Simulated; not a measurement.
In the unnamed program at the LDA level (PAW), CsI in the CsCl type structure (Pm-3m) relaxes to a = 4.401 Å. Cs has 8 nearest neighbours from 3.81 Å (cubic); I has 8 nearest neighbours from 3.81 Å (cubic). Against the elements it lies at -153 kJ/mol of atoms, with no fitted shifts.

It is gapped at this level: 3.80 eV (indirect). The valence maximum lies at M and the conduction minimum at Γ. The hole mass is 0.32, 2.2, 2.2 mₑ (principal values).

An equation-of-state fit gives a bulk modulus of 17.0 GPa.

Measured, for comparison: gap (eV) 6.20 [temperature not stated; as given in arXiv:cond-mat/9809176] against 3.80 (no spin–orbit coupling); ΔH_f (eV/atom) -1.80 [room temperature; 298 K; as given in Amanda Wang, Ryan Kingsbury, Matthew McDermott et al., Scientific Reports (2021), doi:10.1038/s41598-021-94550-5] against -1.59. The calculation is for a static lattice.

Symmetry was held in the LDA relaxation. The references are the lowest solids computed at this level, not always the standard phases. Scalar-relativistic: spin–orbit coupling is off unless named, which matters more the heavier the elements.

Potentials: the later of the program's two PAW sets.
